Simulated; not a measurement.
We consider rock-salt RbCl, described by r²SCAN0 (PAW).

Settings: plane-wave cutoff 520 eV, 8×8×8 k mesh, Fermi–Dirac smearing 0.01 eV, scalar-relativistic PAW data made under PBE.

Response to compression and expansion:

```json
[
 {"V (Å³/atom)": "34.143", "P (GPa)": "0.98", "direct gap at Γ (eV)": "7.483"},
 {"V (Å³/atom)": "35.195", "P (GPa)": "0.36", "direct gap at Γ (eV)": "7.376"},
 {"V (Å³/atom)": "35.940", "P (GPa)": "-0.01", "direct gap at Γ (eV)": "7.304"},
 {"V (Å³/atom)": "36.839", "P (GPa)": "-0.40", "direct gap at Γ (eV)": "7.222"},
 {"V (Å³/atom)": "37.737", "P (GPa)": "-0.74", "direct gap at Γ (eV)": "7.144"}
]
```

A straight line through the gaps at Γ against ln V gives a volume deformation potential dE_g(Γ)/d ln V of -3.4 eV: the gap at Γ widens under compression.

Measured, for comparison: band gap 8.5 eV (temperature not stated, not corrected to a static lattice, our sources range from 8.29 to 8.50; as tabulated in Aguado et al. (1998), arXiv:cond-mat/9809176).

Spin–orbit coupling is not included.
